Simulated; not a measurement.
In PBE in a plane-wave PAW code, InSb in the zinc blende structure (F-43m) relaxes to a = 6.635 Å. In has 4 nearest neighbours from 2.87 Å (tetrahedral); Sb has 4 nearest neighbours from 2.87 Å (tetrahedral). Against the elements it lies at -0.13 eV/atom, with no fitted shifts.

Electronic character: no gap, with almost no states at the Fermi level (zero-gap or semimetallic).

Measured, for comparison: gap (eV) 0.26 [E0, Γ; static lattice; as given in arXiv:2302.06325] against 0.00 (no spin–orbit coupling); a (Å) 6.468 [static lattice; 0 K; as given in Daniel Mejia-Rodriguez, S. B. Trickey, Physical review. B. (2018), arXiv:1807.09216] against 6.635; ΔH_f (eV/atom) -0.16 [room temperature; 298 K; as given in Yubo Zhang, Daniil A. Kitchaev, Julia Yang et al., npj Computational Materials (2018), doi:10.1038/s41524-018-0065-z] against -0.13. The calculation is for a static lattice.

The cell was relaxed with PBE under the symmetry of its start. The references are the lowest solids computed at this level, not always the standard phases. Scalar-relativistic: spin–orbit coupling is off unless named, which matters more the heavier the elements.

Potentials: the earlier of the program's two PAW sets.
